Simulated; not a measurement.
# MgBH (singlet): correlated methods under varied settings at scale of all distances = 2.006

What do other methods and options give for MgBH (singlet) at this geometry, and how long do they take?

Computed with an electronic-structure code, Gaussian basis. Level: the settings change from run to run.

19 further runs of the same task are left out: 4 for a known fault of the program, 12 that didn't finish, 3 set aside as unsound or not needed. Runs told in other sessions of the task aren't counted.

### Step 1. The system

The geometry derives from a PBE0/def2-TZVP stationary point (not a proven minimum). All distances are scaled together.

3 atoms, charge 0, spin multiplicity 1.

Atoms are counted from 1 here; the program's logs count them from 0.

No contacts short enough for the rule that draws bonds.

Geometry (Å):

```
B     0.0000   -0.3809    3.1912
Mg    0.0000    0.0906   -1.5912
H     0.0000    1.9002    4.1405
```

### Step 2. HF/cc-pVDZ

in.yaml

```yaml
crystal:
  periodic: [false, false, false]
  atoms:
    - {symbol: B, position_ang: [0.000000, -0.380871, 3.191241]}
    - {symbol: Mg, position_ang: [0.000000, 0.090611, -1.591190]}
    - {symbol: H, position_ang: [0.000000, 1.900202, 4.140490]}
basis:
  gaussian: {orbitals: cc-pVDZ, point_charges: [{charge: 0.50, position_ang: [3.551, 0.272, 0.735]}]}
magnetization: {spin_polarized: true, initial_magnetization: 0}
hamiltonian: {xc: hf}
scf: {lower_state_search: light}
output: {forces: true, orbitals: {seedname: orbitals}}
```

Launch:

```
$ dft run in.yaml --threads 1 --pin off --events-out ev --progress --plain --max-ram 2393MiB
```

Output, shortened:

```text
Functional definition: HF
  name "HF"
  cite "Fock, Z. Phys. 61, 126 (1930) doi:10.1007/BF01340294"
  parent pbe
[...]
339 factors; integrals over basis functions are off by at most 1.1e-3 eV
[...]
mean field -6112.88842908 eV, -224.6445063042 hartree, gradient 2.6e-7 eV, S^2 0.841454; 9 other end points of the search recorded, 0 dependent functions left out
[...]
reference -6112.88842908 eV, -224.6445063042 hartree; 9, 9 occupied and 28, 28 virtual orbitals, 339 factors
Total energy: -6112.88842908 eV, -224.6445063042 hartree
Atom 0 at     0.000000    -0.380871     3.191241 Å, force    -0.014628     0.376838     0.177007 eV/Å
Atom 1 at     0.000000     0.090611    -1.591190 Å, force     0.051983     0.004592     0.028904 eV/Å
Atom 2 at     0.000000     1.900202     4.140490 Å, force     0.003566    -0.383099    -0.165158 eV/Å
Dipole moment:    -0.328809    -0.103958    -0.203726 e Å
```

Wall time 1.2 s (1 thread of Intel Xeon at 2.60GHz, shared host).

From the report: ⟨S²⟩ of the determinant 0.841 (pure singlet: 0.00). The determinant of HF (⟨S²⟩ 0.84) is far from a pure spin state, so its energy mixes those of several spin states; that is harmless only where they are near-degenerate.

### Step 3. CISD/def2-SVPD

in.yaml

```yaml
crystal:
  periodic: [false, false, false]
  atoms:
    - {symbol: B, position_ang: [0.000000, -0.380871, 3.191241]}
    - {symbol: Mg, position_ang: [0.000000, 0.090611, -1.591190]}
    - {symbol: H, position_ang: [0.000000, 1.900202, 4.140490]}
basis:
  gaussian: {orbitals: def2-SVPD}
correlation: {active_space: {ras: {orbitals: [3, 0, 40], electrons: 6, max_holes: 2, max_particles: 2}, fixed_orbitals: true}}
scf: {lower_state_search: full}
```

Same command.

Output:

```text
Functional definition: HF
  name "HF"
  cite "Fock, Z. Phys. 61, 126 (1930) doi:10.1007/BF01340294"
  parent pbe
  exchange = exact_x
  correlation = 0
433 factors; integrals over basis functions are off by at most 6.4e-4 eV
mean field evaluation 1: about -6107.1538 eV, gradient 1.2e1 eV
mean field evaluation 2: about -6107.1540 eV, gradient 1.2e1 eV
mean field evaluation 4: about -6108.8854 eV, gradient 1.2e0 eV
mean field evaluation 8: about -6108.9015 eV, gradient 8.5e-4 eV
mean field evaluation 16: about -6108.9014 eV, gradient 8.2e-2 eV
mean field evaluation 32: about -6101.6765 eV, gradient 2.5e-6 eV
mean field evaluation 64: about -6100.4486 eV, gradient 6.5e0 eV
mean field -6108.90151830 eV, -224.4979900352 hartree, gradient 7.6e-6 eV, S^2 0.000000; 5 other end points of the search recorded, 0 dependent functions left out
reference -6108.90151830 eV, -224.4979900352 hartree; 9, 9 occupied and 40, 40 virtual orbitals, 433 factors
state -6112.62247871 eV, -224.6347328082 hartree
Total energy: -6112.62247871 eV, -224.6347328082 hartree
```

Wall time 0.88 s (1 thread of Intel Xeon at 2.60GHz, shared host).

From the report: 10,819 determinants.

### Step 4. CCSD on RHF/aug-cc-pVDZ

in.yaml

```yaml
crystal:
  periodic: [false, false, false]
  atoms:
    - {symbol: B, position_ang: [0.000000, -0.380871, 3.191241]}
    - {symbol: Mg, position_ang: [0.000000, 0.090611, -1.591190]}
    - {symbol: H, position_ang: [0.000000, 1.900202, 4.140490]}
basis:
  gaussian: {orbitals: aug-cc-pVDZ}
magnetization: {spin_polarized: false}
correlation: {method: ccsd, electrons: outside_noble_gas}
output: {forces: true}
```

Launched as before.

Output, shortened:

```text
Functional definition: HF
  name "HF"
  cite "Fock, Z. Phys. 61, 126 (1930) doi:10.1007/BF01340294"
  parent pbe
[...]
576 factors; integrals over basis functions are off by at most 6.1e-4 eV
[...]
mean field -6111.78995133 eV, -224.6041379913 hartree, gradient 2.0e-6 eV, S^2 0.000000; 3 other end points of the search recorded, 0 dependent functions left out; unrestricted orbitals would lower it
unrestricted determinant -6112.86455919 eV, -224.6436291018 hartree, S^2 0.8317
6 core orbitals not correlated: weight in the atoms' cores, before any rotation towards them, 1.000 or more for the frozen orbitals, at most 0.000 for the correlated occupied ones
reference -6111.78995133 eV, -224.6041379913 hartree; 3, 3 occupied and 50, 50 virtual orbitals, 576 factors
second order -2.66356264 eV of doubles, -0.00000000 eV of singles
cycle   1  -3.43168249 eV  change   -7.7e-1 eV  update   1.3e-1
[...]
cycle  17  -4.17775666 eV  change    2.3e-6 eV  update   1.5e-6
[...]
Total energy: -6115.96770799 eV, -224.7576677169 hartree
Atom 0 at     0.000000    -0.380871     3.191241 Å, force     0.000000     1.511581     0.618956 eV/Å
Atom 1 at     0.000000     0.090611    -1.591190 Å, force    -0.000000     0.000345     0.013792 eV/Å
Atom 2 at     0.000000     1.900202     4.140490 Å, force     0.000000    -1.511926    -0.632749 eV/Å
Dipole moment:    -0.000000    -0.295932    -0.174649 e Å
```

It took 2.5 s on 1 thread of Intel Xeon at 2.60GHz, shared host.

From the report: correlation -4.1778 eV; T1 0.051; largest double amplitude 0.09.

### Step 5. MP2 on RHF/def2-SVPD

Changes to in.yaml since step 4:

```diff
@@ -7,5 +7,4 @@
 basis:
-  gaussian: {orbitals: aug-cc-pVDZ}
+  gaussian: {orbitals: def2-SVPD}
 magnetization: {spin_polarized: false}
-correlation: {method: ccsd, electrons: outside_noble_gas}
-output: {forces: true}
+correlation: {method: mp2, electrons: outside_noble_gas}
```

Same command.

Output, shortened:

```text
Functional definition: HF
  name "HF"
  cite "Fock, Z. Phys. 61, 126 (1930) doi:10.1007/BF01340294"
  parent pbe
[...]
433 factors; integrals over basis functions are off by at most 6.4e-4 eV
[...]
mean field -6108.90151830 eV, -224.4979900352 hartree, gradient 7.6e-6 eV, S^2 0.000000; 5 other end points of the search recorded, 0 dependent functions left out; unrestricted orbitals would lower it
unrestricted determinant -6110.06098391 eV, -224.5405996106 hartree, S^2 0.8398
6 core orbitals not correlated: weight in the atoms' cores, before any rotation towards them, 1.000 or more for the frozen orbitals, at most 0.000 for the correlated occupied ones
reference -6108.90151830 eV, -224.4979900352 hartree; 3, 3 occupied and 40, 40 virtual orbitals, 433 factors
second order -2.63418605 eV of doubles, -0.00000000 eV of singles
Total energy: -6111.53570435 eV, -224.5947945870 hartree
```

Run time: 0.63 s. Hardware: 1 thread of Intel Xeon at 2.60GHz, shared host.

### Step 6. CASSCF(6,4)/6-31G*

Changes to in.yaml since step 5:

```diff
@@ -7,4 +7,4 @@
 basis:
-  gaussian: {orbitals: def2-SVPD}
-magnetization: {spin_polarized: false}
-correlation: {method: mp2, electrons: outside_noble_gas}
+  gaussian: {orbitals: "6-31G*"}
+correlation: {active_space: {window: {electrons: 6, orbitals: 4}}}
+accuracy: high
```

Same command.

Output:

```text
Functional definition: HF
  name "HF"
  cite "Fock, Z. Phys. 61, 126 (1930) doi:10.1007/BF01340294"
  parent pbe
  exchange = exact_x
  correlation = 0
585 factors; integrals over basis functions are off by at most 4.9e-9 eV
mean field evaluation 1: about -6109.1113 eV, gradient 1.3e1 eV
mean field evaluation 2: about -6109.1117 eV, gradient 1.3e1 eV
mean field evaluation 4: about -6111.0753 eV, gradient 1.2e0 eV
mean field evaluation 8: about -6111.0849 eV, gradient 1.4e-3 eV
mean field evaluation 16: about -6103.2579 eV, gradient 7.7e0 eV
mean field evaluation 32: about -6110.9628 eV, gradient 5.1e0 eV
mean field -6111.08488167 eV, -224.5782271593 hartree, gradient 1.2e-8 eV, S^2 0.000000; 1 other end points of the search recorded, 0 dependent functions left out
reference -6111.08488167 eV, -224.5782271593 hartree; 9, 9 occupied and 27, 27 virtual orbitals, 585 factors
state -6112.76471613 eV, -224.6399599370 hartree
Total energy: -6112.76471613 eV, -224.6399599370 hartree
```

Run time: 1.8 s. Hardware: 1 thread of Intel Xeon at 2.60GHz, shared host.

From the report: 16 determinants; active occupations 2.00, 2.00, 1.69, 0.31.

### Step 7. CCSDT(Q)/B on RHF/cc-pVDZ

Changes to in.yaml since step 6:

```diff
@@ -7,4 +7,5 @@
 basis:
-  gaussian: {orbitals: "6-31G*"}
-correlation: {active_space: {window: {electrons: 6, orbitals: 4}}}
+  gaussian: {orbitals: cc-pVDZ}
+magnetization: {spin_polarized: false}
+correlation: {method: ccsdt_q_b, electrons: outside_noble_gas}
 accuracy: high
```

The command is unchanged.

Output, shortened:

```text
Functional definition: HF
  name "HF"
  cite "Fock, Z. Phys. 61, 126 (1930) doi:10.1007/BF01340294"
  parent pbe
[...]
696 factors; integrals over basis functions are off by at most 3.3e-9 eV
[...]
mean field -6111.70486900 eV, -224.6010112734 hartree, gradient 9.0e-9 eV, S^2 0.000000; 7 other end points of the search recorded, 0 dependent functions left out; unrestricted orbitals would lower it
[...]
determinant -6111.70486900 eV, -224.6010112734 hartree, with singles and doubles -6115.84016110 eV, -224.7529804549 hartree
determinant -6104.40510138 eV, -224.3327497613 hartree, with singles and doubles -6108.73829959 eV, -224.4919918584 hartree
determinant -6104.30372366 eV, -224.3290241990 hartree, with singles and doubles -6108.44846344 eV, -224.4813405762 hartree
[...]
unrestricted determinant -6112.84555419 eV, -224.6429306808 hartree, S^2 0.8333
6 core orbitals not correlated: weight in the atoms' cores, before any rotation towards them, 1.000 or more for the frozen orbitals, at most 0.000 for the correlated occupied ones
reference -6111.70486900 eV, -224.6010112734 hartree; 3, 3 occupied and 28, 28 virtual orbitals, 696 factors
second order -2.57158294 eV of doubles, -0.00000000 eV of singles
cycle   1  -3.33607282 eV  change   -7.6e-1 eV  update   1.4e-1
[...]
cycle  41  -4.28527186 eV  change   6.5e-11 eV  update  3.2e-10
perturbative correction 0.00101065 eV, 0.0000371406 hartree
Total energy: -6115.98913021 eV, -224.7584549689 hartree
```

Wall time 4.2 s (1 thread of Intel Xeon at 2.60GHz, shared host).

From the report: correlation -4.2843 eV; T1 0.051; largest double amplitude 0.20.

### Step 8. MRCISD+Q(relaxed)(4,2)/STO-3G

in.yaml

```yaml
crystal:
  periodic: [false, false, false]
  atoms:
    - {symbol: B, position_ang: [0.000000, -0.380871, 3.191241]}
    - {symbol: Mg, position_ang: [0.000000, 0.090611, -1.591190]}
    - {symbol: H, position_ang: [0.000000, 1.900202, 4.140490]}
basis:
  gaussian: {orbitals: STO-3G, point_charges: [{charge: 0.50, position_ang: [3.703, 0.094, 0.923]}]}
correlation: {method: fic_mrcisd_q_relaxed, electrons: outside_noble_gas, active_space: {window: {electrons: 4, orbitals: 2}}}
scf: {lower_state_search: off}
```

Launched as before.

Output, shortened:

```text
Functional definition: HF
  name "HF"
  cite "Fock, Z. Phys. 61, 126 (1930) doi:10.1007/BF01340294"
  parent pbe
[...]
152 factors; integrals over basis functions are off by at most 9.1e-5 eV
[...]
mean field -6027.92564454 eV, -221.5221815620 hartree, gradient 1.6e-6 eV, S^2 0.000000; 0 other end points of the search recorded, 0 dependent functions left out
reference -6027.92564454 eV, -221.5221815620 hartree; 9, 9 occupied and 6, 6 virtual orbitals, 152 factors
state -6027.92564454 eV, -221.5221815620 hartree
contracted CI cycle   1: correlation 0.00000000 eV, 0.0000000000 hartree, residual 8.60e0 eV
contracted CI cycle   2: correlation -4.21384622 eV, -0.1548559924 hartree, residual 2.24e0 eV
contracted CI cycle   3: correlation -4.53998738 eV, -0.1668414588 hartree, residual 1.11e0 eV
contracted CI cycle   4: correlation -4.60446297 eV, -0.1692108933 hartree, residual 3.73e-1 eV
[...]
contracted CI cycle   7: correlation -4.61175435 eV, -0.1694788462 hartree, residual 1.05e-2 eV
contracted CI cycle   8: correlation -4.61175969 eV, -0.1694790426 hartree, residual 1.60e-3 eV
contracted CI cycle   9: correlation -4.61175983 eV, -0.1694790479 hartree, residual 8.94e-4 eV
contracted CI cycle  10: correlation -4.61175990 eV, -0.1694790503 hartree, residual 8.98e-4 eV
contracted CI cycle  11: correlation -4.61175999 eV, -0.1694790537 hartree, residual 6.00e-4 eV
contracted CI cycle  12: correlation -4.61176001 eV, -0.1694790543 hartree, residual 1.95e-4 eV
contracted CI cycle  13: correlation -4.61176001 eV, -0.1694790544 hartree, residual 3.52e-5 eV
state -6027.92564454 eV, -221.5221815620 hartree; corrected -6034.14382573 eV, -221.7506955059 hartree
WARN: 2 active orbitals are nearly empty or full. The corrections depend on them more than the energy does, and are more stable in an active space without them
Total energy: -6034.14382573 eV, -221.7506955059 hartree
Checks for a lower state left out: stability, starts, cluster_reference, orbital_swaps, neighbouring_geometries, increment
```

It took 0.21 s on 1 thread of Intel Xeon at 2.60GHz, shared host.

From the report: 1 determinant; active occupations 2.00, 2.00. The report marks this result as in doubt.

### Step 9. MP2 on RHF/cc-pVDZ

in.yaml

```yaml
crystal:
  periodic: [false, false, false]
  atoms:
    - {symbol: B, position_ang: [0.000000, -0.380871, 3.191241]}
    - {symbol: Mg, position_ang: [0.000000, 0.090611, -1.591190]}
    - {symbol: H, position_ang: [0.000000, 1.900202, 4.140490]}
basis:
  gaussian: {orbitals: cc-pVDZ}
magnetization: {spin_polarized: false}
hamiltonian: {pseudopotentials: {relativity: scalar}}
correlation: {method: mp2, electrons: all}
```

Launched as before.

Output, shortened:

```text
Functional definition: HF
  name "HF"
  cite "Fock, Z. Phys. 61, 126 (1930) doi:10.1007/BF01340294"
  parent pbe
[...]
339 factors; integrals over basis functions are off by at most 1.1e-3 eV
[...]
mean field -6119.49941898 eV, -224.8874557020 hartree, gradient 1.7e-6 eV, S^2 0.000000; 7 other end points of the search recorded, 0 dependent functions left out; unrestricted orbitals would lower it
[...]
unrestricted determinant -6120.64078281 eV, -224.9294000490 hartree, S^2 0.8334
reference -6119.49941898 eV, -224.8874557020 hartree; 9, 9 occupied and 28, 28 virtual orbitals, 339 factors
second order -2.69896168 eV of doubles, -0.00000000 eV of singles
Total energy: -6122.19838067 eV, -224.9866407144 hartree
Relativity: scalar
```

Wall time 0.51 s (1 thread of Intel Xeon at 2.60GHz, shared host).

### Step 10. CCSD(T) on RHF/cc-pVDZ

Changes to in.yaml since step 9:

```diff
@@ -9,3 +9,3 @@
 magnetization: {spin_polarized: false}
-hamiltonian: {pseudopotentials: {relativity: scalar}}
-correlation: {method: mp2, electrons: all}
+correlation: {method: ccsd_t, electrons: outside_noble_gas}
+accuracy: high
```

Same command.

Output, shortened:

```text
Functional definition: HF
  name "HF"
  cite "Fock, Z. Phys. 61, 126 (1930) doi:10.1007/BF01340294"
  parent pbe
[...]
696 factors; integrals over basis functions are off by at most 3.3e-9 eV
[...]
mean field -6111.70486900 eV, -224.6010112734 hartree, gradient 9.0e-9 eV, S^2 0.000000; 7 other end points of the search recorded, 0 dependent functions left out; unrestricted orbitals would lower it
[...]
determinant -6111.70486900 eV, -224.6010112734 hartree, with singles and doubles -6115.84016110 eV, -224.7529804549 hartree
determinant -6104.40510138 eV, -224.3327497613 hartree, with singles and doubles -6108.73829959 eV, -224.4919918584 hartree
determinant -6104.30372366 eV, -224.3290241990 hartree, with singles and doubles -6108.44846344 eV, -224.4813405762 hartree
[...]
unrestricted determinant -6112.84555419 eV, -224.6429306808 hartree, S^2 0.8333
6 core orbitals not correlated: weight in the atoms' cores, before any rotation towards them, 1.000 or more for the frozen orbitals, at most 0.000 for the correlated occupied ones
reference -6111.70486900 eV, -224.6010112734 hartree; 3, 3 occupied and 28, 28 virtual orbitals, 696 factors
second order -2.57158294 eV of doubles, -0.00000000 eV of singles
cycle   1  -4.13491613 eV  change    3.8e-4 eV  update   2.1e-3
[...]
cycle  30  -4.13463089 eV  change  -7.5e-11 eV  update  3.9e-10
perturbative correction -0.12952248 eV, -0.0047598633 hartree
Total energy: -6115.96902237 eV, -224.7577160193 hartree
```

Wall time 2.3 s (1 thread of Intel Xeon at 2.60GHz, shared host).

From the report: correlation -4.2642 eV; T1 0.052; largest double amplitude 0.19.

### Step 11. The runs in one table

Where basis and cores are those of an earlier FCI/cc-pVDZ run (-6115.9886 eV), and the records show the same count of frozen orbitals and kind of state, the miss against it is given; a blank cell means that this couldn't be shown. † marks a result that the program doubts.

```tsv
level	correlated	functions	energy (eV)	from FCI (meV)	time
HF/cc-pVDZ (beside a point charge)		37	-6112.8884		1.2 s
CISD/def2-SVPD	outside noble gas	49	-6112.6225		0.88 s
CCSD on RHF/aug-cc-pVDZ	outside noble gas	59	-6115.9677		2.5 s
MP2 on RHF/def2-SVPD	outside noble gas	49	-6111.5357		0.63 s
CASSCF(6,4)/6-31G*		36	-6112.7647		1.8 s
CCSDT(Q)/B on RHF/cc-pVDZ	outside noble gas	37	-6115.9891	-0.5	4.2 s
MRCISD+Q(relaxed)(4,2)/STO-3G (beside a point charge) †	outside noble gas	15	-6034.1438		0.21 s
MP2 on RHF/cc-pVDZ (relativity set)	all	37	-6122.1984		0.51 s
CCSD(T) on RHF/cc-pVDZ	outside noble gas	37	-6115.9690	19.6	2.3 s
```

### Step 12. Outcome

```
quantity                                                            value
    runs                                                                9
quickest  MRCISD+Q(relaxed)(4,2)/STO-3G (beside a point charge) †, 0.21 s
 slowest                                 CCSDT(Q)/B on RHF/cc-pVDZ, 4.2 s
```

In words: Total energies in different bases, with other cores or another treatment of relativity can't be set against each other. CCSDT(Q)/B on RHF/cc-pVDZ took 20 times as long as MRCISD+Q(relaxed)(4,2)/STO-3G (beside a point charge) †; the jobs differ in more than the method. Among the correlated runs with a miss given, it spans -0 to +20 meV.
